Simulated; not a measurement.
# SiNH₃ (singlet): correlated methods under varied settings at distance Si1–H3 = 1.658 Å, part 2 of 2

Gaussian basis; the settings change from run to run.

**5. CASSCF(12,7)/STO-3G**

Contents of in.yaml:

```yaml
crystal:
  periodic: [false, false, false]
  atoms:
    - {symbol: Si, position_ang: [0.000000, -0.083903, 0.624157]}
    - {symbol: N, position_ang: [0.000000, 0.046627, -1.077873]}
    - {symbol: H, position_ang: [0.000000, 1.555965, 0.868691]}
    - {symbol: H, position_ang: [0.000000, 0.902419, -1.610504]}
    - {symbol: H, position_ang: [0.000000, -0.768444, -1.671365]}
basis:
  gaussian: {orbitals: STO-3G}
correlation: {active_space: {window: {electrons: 12, orbitals: 7}}}
accuracy: high
output: {forces: true}
```

Run with:

```sh
> dft run in.yaml --threads 1 --pin off --events-out ev --progress --plain --max-ram 2393MiB
```

Output:

```text
Functional definition: HF
  name "HF"
  cite "Fock, Z. Phys. 61, 126 (1930) doi:10.1007/BF01340294"
  parent pbe
  exchange = exact_x
  correlation = 0
289 factors; integrals over basis functions are off by at most 1.5e-8 eV
mean field evaluation 1: about -9279.2271 eV, gradient 1.3e1 eV
mean field evaluation 2: about -9279.2743 eV, gradient 1.3e1 eV
mean field evaluation 4: about -9279.8817 eV, gradient 1.1e0 eV
mean field evaluation 8: about -9279.8879 eV, gradient 1.5e-2 eV
mean field -9279.88789850 eV, -341.0295901360 hartree, gradient 6.1e-8 eV, S^2 0.000000; 0 other end points of the search recorded, 0 dependent functions left out
reference -9279.88789850 eV, -341.0295901360 hartree; 12, 12 occupied and 5, 5 virtual orbitals, 289 factors
state -9280.52890209 eV, -341.0531465832 hartree
2 active orbitals were swapped for others, from the solution at -9280.29031124 eV, -341.0443785313 hartree to that at -9280.34956863 eV, -341.0465562004 hartree; typed "places" are swapped only where nearly empty or full, and so, without "given_window_search", are "orbital_numbers", "shells" and a window whose orbitals a file names under [Active]
2 active orbitals were swapped for others, from the solution at -9280.34956863 eV, -341.0465562004 hartree to that at -9280.52883262 eV, -341.0531440305 hartree; typed "places" are swapped only where nearly empty or full, and so, without "given_window_search", are "orbital_numbers", "shells" and a window whose orbitals a file names under [Active]
1 active orbitals were swapped for others, from the solution at -9280.52883262 eV, -341.0531440305 hartree to that at -9280.52890209 eV, -341.0531465832 hartree; typed "places" are swapped only where nearly empty or full, and so, without "given_window_search", are "orbital_numbers", "shells" and a window whose orbitals a file names under [Active]
the calculation of the forces begins
Total energy: -9280.52890209 eV, -341.0531465832 hartree
Atom 0 at     0.000000    -0.083903     0.624157 Å, force     0.000000     2.519442    -0.228565 eV/Å
Atom 1 at     0.000000     0.046627    -1.077873 Å, force     0.000000     0.035402     1.767738 eV/Å
Atom 2 at     0.000000     1.555965     0.868691 Å, force     0.000000    -2.602752    -0.531672 eV/Å
Atom 3 at     0.000000     0.902419    -1.610504 Å, force    -0.000000     0.304137    -0.500775 eV/Å
Atom 4 at     0.000000    -0.768444    -1.671365 Å, force    -0.000000    -0.256230    -0.506726 eV/Å
Dipole moment:     0.000000    -0.078123    -0.188506 e Å
```

Run time: 1.5 s. Hardware: 1 thread of Arm Neoverse V1, shared host.

From the report: 49 determinants; active occupations 2.00, 2.00, 2.00, 2.00, 2.00, 1.96, 0.05.

**6. BCCD/def2-mTZVP**

in.yaml, as its differences from that of step 5:

```diff
@@ -9,5 +9,5 @@
 basis:
-  gaussian: {orbitals: STO-3G}
-correlation: {active_space: {window: {electrons: 12, orbitals: 7}}}
-accuracy: high
-output: {forces: true}
+  gaussian: {orbitals: def2-mTZVP, point_charges: [{charge: 1.00, position_ang: [4.241, 0.198, 0.482]}]}
+magnetization: {spin_polarized: false}
+hamiltonian: {xc: {name: r2SCAN}}
+correlation: {method: bccd, electrons: outside_noble_gas, diis_vectors: 4}
```

The command is unchanged.

Output:

```text
Functional definition: r2SCAN
  name "r2SCAN"
  cite "Furness, Kaplan, Ning, Perdew & Sun, J. Phys. Chem. Lett. 11, 8208 (2020) doi:10.1021/acs.jpclett.0c02405"
  cite "Furness, Kaplan, Ning, Perdew & Sun, J. Phys. Chem. Lett. 11, 9248 (2020) doi:10.1021/acs.jpclett.0c03077"
  parent r2scan
  parameter k0 = 0.174
  parameter k1 = 0.065
  parameter a1 = 4.9479
  exchange = r2scan_x(k0 = k0, k1 = k1, a1 = a1)
  correlation = r2scan_c
445 factors; integrals over basis functions are off by at most 1.3e-3 eV
mean field evaluation 1: about -9406.4981 eV, gradient 6.5e1 eV
mean field evaluation 2: about -9406.4945 eV, gradient 6.5e1 eV
mean field evaluation 4: about -9413.1962 eV, gradient 2.0e1 eV
mean field evaluation 8: about -9414.6750 eV, gradient 9.9e-1 eV
mean field evaluation 16: about -9414.6785 eV, gradient 9.9e-5 eV
mean field evaluation 32: about -9414.6757 eV, gradient 9.2e-1 eV
mean field -9414.67850159 eV, -345.9830534350 hartree, gradient 1.8e-6 eV, S^2 0.000000; 1 other end points of the search recorded, 0 dependent functions left out
6 core orbitals not correlated: weight in the atoms' cores, before any rotation towards them, 1.000 or more for the frozen orbitals, at most 0.000 for the correlated occupied ones
reference -9390.92528366 eV, -345.1101387767 hartree; 6, 6 occupied and 38, 38 virtual orbitals, 445 factors
second order -7.23175636 eV of doubles, -0.24416730 eV of singles
cycle   1  -7.54366190 eV  change   -7.5e-2 eV  update   8.3e-2
cycle   2  -7.77658361 eV  change   -2.3e-1 eV  update   3.1e-2
cycle   3  -7.87534180 eV  change   -9.9e-2 eV  update   1.3e-2
cycle   4  -7.87731719 eV  change   -2.0e-3 eV  update   4.1e-3
cycle   5  -7.87722134 eV  change    9.6e-5 eV  update   1.5e-3
cycle   6  -7.87737857 eV  change   -1.6e-4 eV  update   4.2e-4
cycle   7  -7.87718790 eV  change    1.9e-4 eV  update   1.6e-4
cycle   8  -7.87727779 eV  change   -9.0e-5 eV  update   6.0e-5
cycle   9  -7.87730565 eV  change   -2.8e-5 eV  update   2.6e-5
cycle  10  -7.87732581 eV  change   -2.0e-5 eV  update   1.1e-5
cycle  11  -7.87733235 eV  change   -6.5e-6 eV  update   6.6e-6
Total energy: -9398.80261601 eV, -345.3996254011 hartree
```

It took 3 s on 1 thread of Arm Neoverse V1, shared host.

From the report: correlation -7.8773 eV; largest double amplitude 0.07.

**7. BCCD(T) on RHF/cc-pVDZ**

in.yaml, as its differences from that of step 6:

```diff
@@ -9,5 +9,5 @@
 basis:
-  gaussian: {orbitals: def2-mTZVP, point_charges: [{charge: 1.00, position_ang: [4.241, 0.198, 0.482]}]}
+  gaussian: {orbitals: cc-pVDZ}
 magnetization: {spin_polarized: false}
-hamiltonian: {xc: {name: r2SCAN}}
-correlation: {method: bccd, electrons: outside_noble_gas, diis_vectors: 4}
+correlation: {method: bccd_t, electrons: all}
+output: {forces: true}
```

The command is unchanged.

Output:

```text
Functional definition: HF
  name "HF"
  cite "Fock, Z. Phys. 61, 126 (1930) doi:10.1007/BF01340294"
  parent pbe
  exchange = exact_x
  correlation = 0
450 factors; integrals over basis functions are off by at most 1.4e-3 eV
mean field evaluation 1: about -9389.0699 eV, gradient 2.7e1 eV
mean field evaluation 2: about -9389.0716 eV, gradient 2.7e1 eV
mean field evaluation 4: about -9390.7805 eV, gradient 2.1e0 eV
mean field evaluation 8: about -9390.8010 eV, gradient 5.0e-4 eV
mean field evaluation 16: about -9390.8005 eV, gradient 2.7e-1 eV
mean field -9390.80104462 eV, -345.1055730761 hartree, gradient 1.7e-6 eV, S^2 0.000000; 0 other end points of the search recorded, 0 dependent functions left out
reference -9390.80104462 eV, -345.1055730761 hartree; 12, 12 occupied and 35, 35 virtual orbitals, 450 factors
second order -7.36674493 eV of doubles, -0.00000000 eV of singles
cycle   1  -7.84608060 eV  change   -4.8e-1 eV  update   8.1e-2
cycle   2  -8.10216623 eV  change   -2.6e-1 eV  update   2.8e-2
cycle   3  -8.16777987 eV  change   -6.6e-2 eV  update   1.6e-2
cycle   4  -8.15956220 eV  change    8.2e-3 eV  update   4.8e-3
cycle   5  -8.15750880 eV  change    2.1e-3 eV  update   2.3e-3
cycle   6  -8.15731809 eV  change    1.9e-4 eV  update   8.1e-4
cycle   7  -8.15686622 eV  change    4.5e-4 eV  update   2.5e-4
cycle   8  -8.15680671 eV  change    6.0e-5 eV  update   8.5e-5
cycle   9  -8.15683285 eV  change   -2.6e-5 eV  update   2.4e-5
cycle  10  -8.15682025 eV  change    1.3e-5 eV  update   7.3e-6
cycle  11  -8.15682410 eV  change   -3.8e-6 eV  update   2.2e-6
perturbative correction -0.24703525 eV, -0.0090783779 hartree
the calculation of the forces begins
Total energy: -9399.20490396 eV, -345.4144092108 hartree
Atom 0 at     0.000000    -0.083903     0.624157 Å, force     0.000000     1.277447     1.077707 eV/Å
Atom 1 at     0.000000     0.046627    -1.077873 Å, force     0.000000     0.072672    -0.253568 eV/Å
Atom 2 at     0.000000     1.555965     0.868691 Å, force    -0.000000    -1.349661    -0.201684 eV/Å
Atom 3 at     0.000000     0.902419    -1.610504 Å, force     0.000000     0.413525    -0.293125 eV/Å
Atom 4 at     0.000000    -0.768444    -1.671365 Å, force     0.000000    -0.413983    -0.329330 eV/Å
Dipole moment:     0.000000    -0.021006    -0.492471 e Å
```

Wall time 4.8 s (1 thread of Arm Neoverse V1, shared host).

From the report: correlation -8.4039 eV; largest double amplitude 0.07.

**8. All runs side by side**

Where basis and cores are those of an earlier RCCSDT(Q)/cc-pVDZ run (-9398.9998 eV), and the state is the same kind, the miss against it is given. † marks a result that the program doubts.

| level | correlated | functions | energy (eV) | from RCCSDT(Q) (meV) | time |
| --- | --- | --- | --- | --- | --- |
| CCSD(T) on UHF/cc-pVDZ | outside noble gas | 47 | -9398.9582 | 41.6 | 1 s |
| MRCISD+Q(2,5)/STO-3G † | outside noble gas | 17 | -9283.0409 |  | 1 s |
| MRCISD+Q(12,7)/6-31G | outside noble gas | 28 | -9393.9741 |  | 1.8 s |
| CASSCF(12,7)/STO-3G |  | 17 | -9280.5289 |  | 1.5 s |
| BCCD/def2-mTZVP (beside a point charge, on r2SCAN orbitals) | outside noble gas | 50 | -9398.8026 |  | 3 s |
| BCCD(T) on RHF/cc-pVDZ | all | 47 | -9399.2049 |  | 4.8 s |

**9. Summary of results**

What follows sums up all 2 parts.

| quantity | value |
| --- | --- |
| runs | 6 |
| quickest | CCSD(T) on UHF/cc-pVDZ, 1 s |
| slowest | BCCD(T) on RHF/cc-pVDZ, 4.8 s |

What this shows: Total energies in different bases, with other cores or another treatment of relativity can't be set against each other. BCCD(T) on RHF/cc-pVDZ took 5 times as long as CCSD(T) on UHF/cc-pVDZ; the jobs differ in more than the method.
